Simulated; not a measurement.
**AlSiH₄ (doublet): correlated methods under varied settings at distance Al1–H4 along a hydrogen transfer = 1.475 Å**

What do other methods and options give for AlSiH₄ (doublet) at this geometry, and how long do they take?

The runs use an electronic-structure code, Gaussian basis; the settings change from run to run.

9 further runs of the same task are left out: 2 for a mislabelled method, 4 that didn't finish, 3 set aside as unsound or not needed.

## Step 1: What is computed

The geometry derives from fragments relaxed apart (PBE0/def2-TZVP) and kept rigid, so it is no stationary point. A hydrogen atom is moved between rigid fragments.

6 atoms, charge 0, spin multiplicity 2.

Atoms are counted from 1 here; the program's logs count them from 0.

Bond lengths: Al1–H2 1.586 Å, Al1–H3 1.586 Å, Al1–H4 1.475 Å, Si5–H6 1.532 Å. Angles: H2–Al1–H3 120.0°, H2–Al1–H4 120.0°, H3–Al1–H4 120.0°.

## Step 2: CCSD(T)/6-31G*

The input, in.yaml:

```yaml
crystal:
  periodic: [false, false, false]
  atoms:
    - {symbol: Al, position_ang: [-1.723929, 0.025233, 0.000000]}
    - {symbol: H, position_ang: [-2.516853, 1.398618, 0.000000]}
    - {symbol: H, position_ang: [-2.516853, -1.348151, 0.000000]}
    - {symbol: H, position_ang: [-0.248929, 0.025233, 0.000000]}
    - {symbol: Si, position_ang: [1.768071, 0.025233, 0.000000]}
    - {symbol: H, position_ang: [2.164505, -1.454280, 0.000000]}
basis:
  gaussian: {orbitals: "6-31G*"}
magnetization: {spin_polarized: false, initial_magnetization: 1}
hamiltonian: {xc: {name: PBE}}
correlation: {method: ccsd_t, electrons: outside_noble_gas}
scf: {omitted_lower_state_checks: [cluster_reference]}
```

Started as:

```
$ dft run in.yaml --threads 1 --pin off --events-out ev --progress --plain --max-ram 2393MiB
```

The log of the run, shortened:

```text
Functional definition: PBE
  name "PBE"
  cite "Perdew, Burke & Ernzerhof, Phys. Rev. Lett. 77, 3865 (1996) doi:10.1103/PhysRevLett.77.3865"
  parent pbe
[...]
458 factors; integrals over basis functions are off by at most 9.8e-4 eV
[...]
mean field -14526.75927240 eV, -533.8485566697 hartree, gradient 6.0e-6 eV, S^2 0.750000; 5 other end points of the search recorded, 0 dependent functions left out
10 core orbitals not correlated: weight in the atoms' cores, before any rotation towards them, 1.000 or more for the frozen orbitals, at most 0.000 for the correlated occupied ones
reference -14503.45410718 eV, -532.9921076445 hartree; 6, 5 occupied and 30, 31 virtual orbitals, 458 factors
second order -3.43385025 eV of doubles, -0.42183139 eV of singles
cycle   1  -4.44428451 eV  change   -5.9e-1 eV  update   6.9e-2
[...]
cycle  12  -4.73711301 eV  change    2.6e-6 eV  update   1.2e-5
perturbative correction -0.10488576 eV, -0.0038544804 hartree
Total energy: -14508.29610594 eV, -533.1700478172 hartree
Checks for a lower state left out: cluster_reference
```

Wall time 4.2 s (1 thread of Intel Xeon Platinum 8375C at 2.90GHz, shared host).

From the report: correlation -4.8420 eV; T1 0.043; largest double amplitude 0.06. The orbitals are Kohn-Sham ones, so correlation energy and T1 don't compare with those on Hartree-Fock orbitals.

## Step 3: MP2 on UHF/def2-SVP

Edit in.yaml of step 2 so:

```diff
@@ -10,6 +10,5 @@
 basis:
-  gaussian: {orbitals: "6-31G*"}
-magnetization: {spin_polarized: false, initial_magnetization: 1}
-hamiltonian: {xc: {name: PBE}}
-correlation: {method: ccsd_t, electrons: outside_noble_gas}
-scf: {omitted_lower_state_checks: [cluster_reference]}
+  gaussian: {orbitals: def2-SVP}
+magnetization: {spin_polarized: true, initial_magnetization: 1}
+correlation: {method: mp2, electrons: outside_noble_gas}
+output: {forces: true}
```

The command is unchanged.

The log of the run, shortened:

```text
Functional definition: HF
  name "HF"
  cite "Fock, Z. Phys. 61, 126 (1930) doi:10.1007/BF01340294"
  parent pbe
[...]
532 factors; integrals over basis functions are off by at most 1.6e-3 eV
[...]
mean field -14500.60983143 eV, -532.8875824388 hartree, gradient 9.6e-6 eV, S^2 0.776710; 4 other end points of the search recorded, 0 dependent functions left out
10 core orbitals not correlated: weight in the atoms' cores, before any rotation towards them, 1.000 or more for the frozen orbitals, at most 0.000 for the correlated occupied ones
reference -14500.60983143 eV, -532.8875824388 hartree; 6, 5 occupied and 40, 41 virtual orbitals, 532 factors
second order -3.96788463 eV of doubles, -0.00000000 eV of singles
[...]
Total energy: -14504.57771606 eV, -533.0333995093 hartree
Atom 0 at    -1.723929     0.025233     0.000000 Å, force    -2.467958    -0.118387    -0.000000 eV/Å
Atom 1 at    -2.516853     1.398618     0.000000 Å, force     0.237313    -0.115100     0.000000 eV/Å
Atom 2 at    -2.516853    -1.348151     0.000000 Å, force     0.172380     0.124965    -0.000000 eV/Å
Atom 3 at    -0.248929     0.025233     0.000000 Å, force     2.285782    -0.292665     0.000000 eV/Å
Atom 4 at     1.768071     0.025233     0.000000 Å, force     0.339967     0.483592    -0.000000 eV/Å
Atom 5 at     2.164505    -1.454280     0.000000 Å, force    -0.567484    -0.082404     0.000000 eV/Å
Dipole moment:    -0.396136    -0.054953    -0.000000 e Å
```

Wall time 2.4 s (1 thread of Intel Xeon Platinum 8375C at 2.90GHz, shared host).

From the report: ⟨S²⟩ of the determinant 0.777 (pure doublet: 0.75).

## Step 4: MP2 on UHF/6-31G

Edit in.yaml of step 3 so:

```diff
@@ -10,5 +10,4 @@
 basis:
-  gaussian: {orbitals: def2-SVP}
+  gaussian: {orbitals: 6-31G}
 magnetization: {spin_polarized: true, initial_magnetization: 1}
-correlation: {method: mp2, electrons: outside_noble_gas}
-output: {forces: true}
+correlation: {method: mp2, electrons: all}
```

Same command.

The log of the run:

```text
Functional definition: HF
  name "HF"
  cite "Fock, Z. Phys. 61, 126 (1930) doi:10.1007/BF01340294"
  parent pbe
  exchange = exact_x
  correlation = 0
406 factors; integrals over basis functions are off by at most 2.1e-4 eV
mean field evaluation 1: about -14502.2467 eV, gradient 6.7e0 eV
mean field evaluation 2: about -14502.2499 eV, gradient 6.7e0 eV
mean field evaluation 4: about -14503.0387 eV, gradient 6.2e-1 eV
mean field evaluation 8: about -14503.0548 eV, gradient 5.5e-3 eV
mean field evaluation 16: about -14502.8362 eV, gradient 1.4e0 eV
mean field -14503.05477779 eV, -532.9774325603 hartree, gradient 1.0e-5 eV, S^2 0.755978; 4 other end points of the search recorded, 0 dependent functions left out
reference -14503.05477779 eV, -532.9774325603 hartree; 16, 15 occupied and 18, 19 virtual orbitals, 406 factors
second order -2.24987807 eV of doubles, -0.00000000 eV of singles
Total energy: -14505.30465587 eV, -533.0601140545 hartree
```

It took 0.63 s on 1 thread of Intel Xeon Platinum 8375C at 2.90GHz, shared host.

From the report: ⟨S²⟩ of the determinant 0.756 (pure doublet: 0.75).

## Step 5: CCSD on UHF/cc-pVDZ

Edit in.yaml of step 4 so:

```diff
@@ -10,4 +10,6 @@
 basis:
-  gaussian: {orbitals: 6-31G}
+  gaussian: {orbitals: cc-pVDZ}
 magnetization: {spin_polarized: true, initial_magnetization: 1}
-correlation: {method: mp2, electrons: all}
+correlation: {method: ccsd, electrons: outside_noble_gas}
+scf: {lower_state_search: off}
+output: {forces: true}
```

Launched as before.

The log of the run, shortened:

```text
Functional definition: HF
  name "HF"
  cite "Fock, Z. Phys. 61, 126 (1930) doi:10.1007/BF01340294"
  parent pbe
[...]
537 factors; integrals over basis functions are off by at most 1.7e-3 eV
[...]
mean field -14505.24423072 eV, -533.0578934711 hartree, gradient 2.5e-6 eV, S^2 0.779506; 0 other end points of the search recorded, 0 dependent functions left out
10 core orbitals not correlated: weight in the atoms' cores, before any rotation towards them, 1.000 or more for the frozen orbitals, at most 0.000 for the correlated occupied ones
reference -14505.24423072 eV, -533.0578934711 hartree; 6, 5 occupied and 40, 41 virtual orbitals, 537 factors
second order -4.03979746 eV of doubles, -0.00000000 eV of singles
cycle   1  -4.92799177 eV  change   -8.9e-1 eV  update   7.9e-2
[...]
cycle  17  -5.31676184 eV  change   -5.7e-7 eV  update   4.7e-7
[...]
Total energy: -14510.56099256 eV, -533.2532808651 hartree
Atom 0 at    -1.723929     0.025233     0.000000 Å, force    -2.316416    -0.134880     0.000000 eV/Å
Atom 1 at    -2.516853     1.398618     0.000000 Å, force     0.162529     0.026032    -0.000000 eV/Å
Atom 2 at    -2.516853    -1.348151     0.000000 Å, force     0.093861    -0.011242     0.000000 eV/Å
Atom 3 at    -0.248929     0.025233     0.000000 Å, force     2.245746    -0.262907    -0.000000 eV/Å
Atom 4 at     1.768071     0.025233     0.000000 Å, force     0.298067     0.705445     0.000000 eV/Å
Atom 5 at     2.164505    -1.454280     0.000000 Å, force    -0.483787    -0.322449    -0.000000 eV/Å
Dipole moment:    -0.374759    -0.027226    -0.000000 e Å
Checks for a lower state left out: starts, cluster_reference, orbital_swaps, neighbouring_geometries, increment
```

Run time: 7.5 s. Hardware: 1 thread of Intel Xeon Platinum 8375C at 2.90GHz, shared host.

From the report: ⟨S²⟩ of the determinant 0.780 (pure doublet: 0.75); correlation -5.3168 eV; T1 0.021; largest double amplitude 0.06.

## Step 6: The runs in one table

Where basis and cores are those of an earlier UCCSDT(Q)/cc-pVDZ run (-14510.7000 eV), and the state is the same kind, the miss against it is given.

| level | correlated | functions | energy (eV) | from UCCSDT(Q) (meV) | time |
| --- | --- | --- | --- | --- | --- |
| CCSD(T)/6-31G* (on PBE orbitals) | outside noble gas | 46 | -14508.2961 |  | 4.2 s |
| MP2 on UHF/def2-SVP | outside noble gas | 56 | -14504.5777 |  | 2.4 s |
| MP2 on UHF/6-31G | all | 34 | -14505.3047 |  | 0.63 s |
| CCSD on UHF/cc-pVDZ | outside noble gas | 56 | -14510.5610 | 139.0 | 7.5 s |

## Step 7: Outcome

| quantity | value |
| --- | --- |
| runs | 4 |
| quickest | MP2 on UHF/6-31G, 0.63 s |
| slowest | CCSD on UHF/cc-pVDZ, 7.5 s |

What this shows: Total energies in different bases, with other cores or another treatment of relativity can't be set against each other. CCSD on UHF/cc-pVDZ took 12 times as long as MP2 on UHF/6-31G; the jobs differ in more than the method.
